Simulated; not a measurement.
Cohesive energy of hcp Ti: levels of theory against measurement

Reference value: 4.88 eV/atom (measured, static lattice: zero-point vibration energy added; as tabulated in Mejia-Rodriguez and Trickey (2018), arXiv:1807.09216).

Problem. Which of these levels comes closest to the reference?
(A) HSE06
(B) PBE
(C) r²SCAN
(D) LDA

Solution. C, r²SCAN

```csv
level (code),value (eV/atom),cell (Å³/atom),error (eV/atom)
LDA,6.45,16.10,+1.57
PBE,5.28,17.39,+0.40
r²SCAN,4.67,17.31,-0.21
HSE06,4.19,17.19,-0.69
```

Closest of these to the reference: r²SCAN (-0.21 eV/atom). LDA (+1.57 eV/atom) misses by most. No level tried lands within 0.2 eV/atom. LDA's large miss is its usual overbinding.

The free atom came out with four unpaired electrons under PBE, r²SCAN and HSE06, and with partly filled levels under LDA, whereas the real atom's ground state has two unpaired electrons. The cohesive energies rest on these atomic states, and HSE06's is in doubt. Each level is taken at its own relaxed cell. Cutoffs and k meshes differ between the levels. The program's density-functional and Hartree–Fock values are scalar-relativistic unless marked +SOC, with PAW data made under PBE.

Differences are worked out from the printed values.
